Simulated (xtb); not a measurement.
# GFN0-xTB run of ClF (chlorine monofluoride)

Aim: the vertical singlet–triplet gap of ClF (chlorine monofluoride) at GFN0-xTB, from 2 runs. 

The calculation is run with xtb 6.7.1.

7 further runs of the same task are left out: 7 set aside as unsound or not needed.

**What was measured.**

From NIST CCCBDB, for the gas: dipole moment 0.88 D.

How close the calculation comes is told below.

### Step 1. The system as given

The species is ClF (2 atoms), meant as a singlet with charge 0. As SMILES, `FCl`. The shape is that of a PBE0-D4/def2-TZVP optimisation.

Bond lengths: F1–Cl2 1.620 Å.

### Step 2. Energy and gradient at GFN0-xTB

File .CHRG:

```
0
```

File .UHF:

```
0
```

File mol.coord:

```
$coord
     -0.000000000000     -0.000000000000      0.059129530440  f
      0.000000000000      0.000000000000      3.119862242712  cl
$end
```

On the command line:

```console
$ xtb mol.coord --json --grad --gfn0 -P 1 > out.txt 2> xtb.err
```

Log:

```text
* xtb version 6.7.1
   ID    Z sym.   atoms
    1    9 f      1
    2   17 cl     2

           -------------------------------------------------
          |                Calculation Setup                |
           -------------------------------------------------

          program call               : xtb mol.coord --json --grad --gfn0 -P 1
          coordinate file            : mol.coord
          omp threads                :                     1

########################################################################
[WARNING] Please study the warnings concerning your input carefully
-1- prog_main_parseArguments: The use of '--gfn0' is discouraged, please use '--gfn 0' next time
########################################################################

           -------------------------------------------------
          |                 G F N 0 - x T B                 |
           -------------------------------------------------

      * Hamiltonian:
        H0-scaling (s, p, d)           2.000000    2.486800    2.270000
        zeta-weighting                 1.000000
      * Dispersion:
        s8                             2.850000
        a1                             0.800000
        a2                             4.600000
        s9                             0.000000
      * Repulsion:
        kExp                           1.500000
        rExp                           1.000000
      * Coulomb:
        alpha                          0.000000
        third order                    atomic
        anisotropic                    false
      * Polar bond correction:
        rad-shift                      0.053700
        strength                      -0.012900
        en-exp                         3.484700
        en-scale                       0.509700

          ...................................................
          :                      SETUP                      :
          :.................................................:
          :  # basis functions                  14          :
          :  # atomic orbitals                  13          :
          :  # shells                            5          :
          :  # electrons                        14          :
          :  electronic temp.          300.0000000     K    :
          :  accuracy                    1.0000000          :
          :  -> integral cutoff          0.2500000E+02      :
          :  -> integral neglect         0.1000000E-07      :
          ...................................................
  Checking positiv definite overlap ...  done.

         #    Occupation            Energy/Eh            Energy/eV
      -------------------------------------------------------------
         1        2.0000           -0.9764190             -26.5697
         2        2.0000           -0.7943690             -21.6159
         3        2.0000           -0.4859901             -13.2245
         4        2.0000           -0.4788170             -13.0293
         5        2.0000           -0.4788170             -13.0293
         6        2.0000           -0.4167524             -11.3404
         7        2.0000           -0.4167524             -11.3404 (HOMO)
         8                         -0.2959022              -8.0519 (LUMO)
         9                         -0.0661440              -1.7999
        10                         -0.0661440              -1.7999
        11                         -0.0504739              -1.3735
        12                         -0.0504739              -1.3735
        13                          0.1652661               4.4971
      -------------------------------------------------------------
                  HL-Gap            0.1208503 Eh            3.2885 eV
             Fermi-level            0.0000000 Eh            0.0000 eV

 EHT (total)                   0 d,  0 h,  0 min,  0.001 sec
 EHT setup                      ...        0 min,  0.000 sec (  7.948%)
 Coordination number            ...        0 min,  0.000 sec (  4.166%)
 EEQ model density              ...        0 min,  0.000 sec (  3.269%)
 D4 Dispersion                  ...        0 min,  0.000 sec ( 10.642%)
 Integral evaluation            ...        0 min,  0.000 sec ( 17.601%)
 Cholesky factorization         ...        0 min,  0.000 sec (  2.524%)
 Zeroth order Hamiltonian       ...        0 min,  0.000 sec ( 17.627%)
 Gradient calculation           ...        0 min,  0.000 sec ( 22.593%)

         :::::::::::::::::::::::::::::::::::::::::::::::::::::
         ::                     SUMMARY                     ::
         :::::::::::::::::::::::::::::::::::::::::::::::::::::
         :: total energy              -8.098772504244 Eh    ::
         :: gradient norm              0.008722373402 Eh/a0 ::
         :: HOMO-LUMO gap              3.288503113088 eV    ::
         ::.................................................::
         :: H0 energy                 -8.095834021747 Eh    ::
         :: repulsion energy           0.002377947364 Eh    ::
         :: electrostat energy        -0.005182521749 Eh    ::
         :: -> Gsolv                   0.000000000000 Eh    ::
         ::    -> Gsasa                0.000000000000 Eh    ::
         ::    -> Gshift               0.000000000000 Eh    ::
         :: dispersion energy         -0.000133908112 Eh    ::
         :: short-range corr.          0.000000000000 Eh    ::
         :: add. restraining           0.000000000000 Eh    ::
         :: total charge               0.000000000000 e     ::
         :::::::::::::::::::::::::::::::::::::::::::::::::::::

           -------------------------------------------------
          |                Property Printout                |
           -------------------------------------------------

    * Orbital Energies and Occupations

         #    Occupation            Energy/Eh            Energy/eV
      -------------------------------------------------------------
         1        2.0000           -0.9764190             -26.5697
         2        2.0000           -0.7943690             -21.6159
         3        2.0000           -0.4859901             -13.2245
         4        2.0000           -0.4788170             -13.0293
         5        2.0000           -0.4788170             -13.0293
         6        2.0000           -0.4167524             -11.3404
         7        2.0000           -0.4167524             -11.3404 (HOMO)
         8                         -0.2959022              -8.0519 (LUMO)
         9                         -0.0661440              -1.7999
        10                         -0.0661440              -1.7999
        11                         -0.0504739              -1.3735
        12                         -0.0504739              -1.3735
        13                          0.1652661               4.4971
      -------------------------------------------------------------
                  HL-Gap            0.1208503 Eh            3.2885 eV
             Fermi-level            0.0000000 Eh            0.0000 eV

     #   Z          covCN         q      C6AA      α(0)
     1   9 f        0.862    -0.096    10.262     3.690
     2  17 cl       0.862     0.096    94.456    14.856

 Mol. C6AA /au·bohr⁶  :        164.610099
 Mol. C8AA /au·bohr⁸  :       5716.936362
 Mol. α(0) /au        :         18.545783

Wiberg/Mayer (AO) data.
largest (>0.10) Wiberg bond orders for each atom

 ---------------------------------------------------------------------------
     #   Z sym  total        # sym  WBO       # sym  WBO       # sym  WBO
 ---------------------------------------------------------------------------
     1   9 f    1.171 --     2 cl   1.171
     2  17 cl   1.171 --     1 f    1.171
 ---------------------------------------------------------------------------

Topologies differ in total number of bonds
Writing topology from bond orders to xtbtopo.mol

 dipole moment from electron density (au)
     X       Y       Z
  -0.0000   0.0000   0.4585  total (Debye):    1.165

           -------------------------------------------------
          | TOTAL ENERGY               -8.098772504244 Eh   |
          | GRADIENT NORM               0.008722373402 Eh/α |
          | HOMO-LUMO GAP               3.288503113088 eV   |
           -------------------------------------------------

------------------------------------------------------------------------
------------------------------------------------------------------------
 total:
 * wall-time:     0 d,  0 h,  0 min,  0.023 sec
 *  cpu-time:     0 d,  0 h,  0 min,  0.023 sec
 * ratio c/w:     0.999 speedup
 SCF:
 * wall-time:     0 d,  0 h,  0 min,  0.001 sec
 *  cpu-time:     0 d,  0 h,  0 min,  0.001 sec
 * ratio c/w:     1.000 speedup
```

Standard error:

```text
normal termination of xtb
```

It took 0.064 s on 1 thread of AMD EPYC 7R43 (Zen 3), shared host.

### Step 3. The triplet, same level

.CHRG is that of step 2.

File .UHF:

```
2
```

File geom.xyz:

```xyz
2

F      0.00000     0.00000     0.03129
Cl     0.00000     0.00000     1.65096
```

On the command line:

```console
$ xtb --gfn 0 --grad --json -- geom.xyz > out.txt 2> xtb.err
```

Log:

```text
* xtb version 6.7.1
   ID    Z sym.   atoms
    1    9 F      1
    2   17 Cl     2

           -------------------------------------------------
          |                Calculation Setup                |
           -------------------------------------------------

          program call               : xtb --gfn 0 --grad --json -- geom.xyz
          coordinate file            : geom.xyz
          omp threads                :                     1

           -------------------------------------------------
          |                 G F N 0 - x T B                 |
           -------------------------------------------------

      * Hamiltonian:
        H0-scaling (s, p, d)           2.000000    2.486800    2.270000
        zeta-weighting                 1.000000
      * Dispersion:
        s8                             2.850000
        a1                             0.800000
        a2                             4.600000
        s9                             0.000000
      * Repulsion:
        kExp                           1.500000
        rExp                           1.000000
      * Coulomb:
        alpha                          0.000000
        third order                    atomic
        anisotropic                    false
      * Polar bond correction:
        rad-shift                      0.053700
        strength                      -0.012900
        en-exp                         3.484700
        en-scale                       0.509700

          ...................................................
          :                      SETUP                      :
          :.................................................:
          :  # basis functions                  14          :
          :  # atomic orbitals                  13          :
          :  # shells                            5          :
          :  # electrons                        14          :
          :  electronic temp.          300.0000000     K    :
          :  accuracy                    1.0000000          :
          :  -> integral cutoff          0.2500000E+02      :
          :  -> integral neglect         0.1000000E-07      :
          ...................................................
  Checking positiv definite overlap ...  done.

         #    Occupation            Energy/Eh            Energy/eV
      -------------------------------------------------------------
         1        2.0000           -0.9764190             -26.5697
         2        2.0000           -0.7943690             -21.6159
         3        2.0000           -0.4859901             -13.2245
         4        2.0000           -0.4788170             -13.0293
         5        2.0000           -0.4788170             -13.0293
         6        1.5000           -0.4167524             -11.3404
         7        1.5000           -0.4167524             -11.3404
         8        1.0000           -0.2959022              -8.0519 (HOMO)
         9                         -0.0661440              -1.7999 (LUMO)
        10                         -0.0661440              -1.7999
        11                         -0.0504739              -1.3735
        12                         -0.0504739              -1.3735
        13                          0.1652661               4.4971
      -------------------------------------------------------------
                  HL-Gap            0.2297581 Eh            6.2520 eV
             Fermi-level            0.0000000 Eh            0.0000 eV

 EHT (total)                   0 d,  0 h,  0 min,  0.001 sec
 EHT setup                      ...        0 min,  0.000 sec (  8.208%)
 Coordination number            ...        0 min,  0.000 sec (  4.055%)
 EEQ model density              ...        0 min,  0.000 sec (  3.481%)
 D4 Dispersion                  ...        0 min,  0.000 sec ( 12.924%)
 Integral evaluation            ...        0 min,  0.000 sec ( 17.521%)
 Cholesky factorization         ...        0 min,  0.000 sec (  2.707%)
 Zeroth order Hamiltonian       ...        0 min,  0.000 sec ( 17.250%)
 Gradient calculation           ...        0 min,  0.000 sec ( 20.119%)

         :::::::::::::::::::::::::::::::::::::::::::::::::::::
         ::                     SUMMARY                     ::
         :::::::::::::::::::::::::::::::::::::::::::::::::::::
         :: total energy              -7.979239277216 Eh    ::
         :: gradient norm              0.132318382412 Eh/a0 ::
         :: HOMO-LUMO gap              6.252037134568 eV    ::
         ::.................................................::
         :: H0 energy                 -7.976300794719 Eh    ::
         :: repulsion energy           0.002377947364 Eh    ::
         :: electrostat energy        -0.005182521749 Eh    ::
         :: -> Gsolv                   0.000000000000 Eh    ::
         ::    -> Gsasa                0.000000000000 Eh    ::
         ::    -> Gshift               0.000000000000 Eh    ::
         :: dispersion energy         -0.000133908112 Eh    ::
         :: short-range corr.          0.000000000000 Eh    ::
         :: add. restraining           0.000000000000 Eh    ::
         :: total charge              -0.000000000000 e     ::
         :::::::::::::::::::::::::::::::::::::::::::::::::::::

           -------------------------------------------------
          |                Property Printout                |
           -------------------------------------------------

    * Orbital Energies and Occupations

         #    Occupation            Energy/Eh            Energy/eV
      -------------------------------------------------------------
         1        2.0000           -0.9764190             -26.5697
         2        2.0000           -0.7943690             -21.6159
         3        2.0000           -0.4859901             -13.2245
         4        2.0000           -0.4788170             -13.0293
         5        2.0000           -0.4788170             -13.0293
         6        1.5000           -0.4167524             -11.3404
         7        1.5000           -0.4167524             -11.3404
         8        1.0000           -0.2959022              -8.0519 (HOMO)
         9                         -0.0661440              -1.7999 (LUMO)
        10                         -0.0661440              -1.7999
        11                         -0.0504739              -1.3735
        12                         -0.0504739              -1.3735
        13                          0.1652661               4.4971
      -------------------------------------------------------------
                  HL-Gap            0.2297581 Eh            6.2520 eV
             Fermi-level            0.0000000 Eh            0.0000 eV

     #   Z          covCN         q      C6AA      α(0)
     1   9 F        0.862    -0.096    10.262     3.690
     2  17 Cl       0.862     0.096    94.456    14.856

 Mol. C6AA /au·bohr⁶  :        164.610099
 Mol. C8AA /au·bohr⁸  :       5716.936362
 Mol. α(0) /au        :         18.545783

Wiberg/Mayer (AO) data.
largest (>0.10) Wiberg bond orders for each atom

 ---------------------------------------------------------------------------
     #   Z sym  total        # sym  WBO       # sym  WBO       # sym  WBO
 ---------------------------------------------------------------------------
     1   9 F    1.128 --     2 Cl   1.128
     2  17 Cl   1.128 --     1 F    1.128
 ---------------------------------------------------------------------------

Topologies differ in total number of bonds
Writing topology from bond orders to xtbtopo.mol

 dipole moment from electron density (au)
     X       Y       Z
   0.0000   0.0000  -0.8719  total (Debye):    2.216

           -------------------------------------------------
          | TOTAL ENERGY               -7.979239277216 Eh   |
          | GRADIENT NORM               0.132318382412 Eh/α |
          | HOMO-LUMO GAP               6.252037134568 eV   |
           -------------------------------------------------

------------------------------------------------------------------------
------------------------------------------------------------------------
 total:
 * wall-time:     0 d,  0 h,  0 min,  0.023 sec
 *  cpu-time:     0 d,  0 h,  0 min,  0.023 sec
 * ratio c/w:     0.999 speedup
 SCF:
 * wall-time:     0 d,  0 h,  0 min,  0.001 sec
 *  cpu-time:     0 d,  0 h,  0 min,  0.001 sec
 * ratio c/w:     0.999 speedup
```

Standard error:

```text
normal termination of xtb
```

Run time: 0.064 s. Hardware: 1 thread of AMD EPYC 7R43 (Zen 3), shared host.

### Step 4. Summary of results

At GFN0-xTB:

```
                                        quantity         value
                           singlet: total energy   -8.09877 Eh
                          singlet: dipole moment        1.17 D
                            singlet: HOMO energy     -11.34 eV
                            singlet: LUMO energy      -8.05 eV
                          singlet: HOMO–LUMO gap       3.29 eV
                      singlet: dispersion energy  -0.35 kJ/mol
               singlet: largest force on an atom    0.317 eV/Å
         singlet: mean polarisability (D4 model)    18.5 bohr³
                           triplet: total energy   -7.97924 Eh
                          triplet: dipole moment        2.22 D
            triplet: HOMO energy (partly filled)      -8.05 eV
                            triplet: LUMO energy      -1.80 eV
                      triplet: dispersion energy  -0.35 kJ/mol
               triplet: largest force on an atom    4.811 eV/Å
         triplet: mean polarisability (D4 model)    18.5 bohr³
vertical energy of the triplet above the singlet      3.253 eV
```

In words: The method runs without spin polarisation, so open shells lack the exchange term that lowers high spin: such gaps come out too high and can have the wrong sign. The largest force (singlet) is 0.32 eV/Å: the shape isn't a stationary point for this species at this level. At this shape the triplet lies 3.25 eV (314 kJ/mol) above the singlet. Experiment gives 0.88 D for the dipole moment (NIST CCCBDB), so the computed value is 0.29 D (32 %) too high.
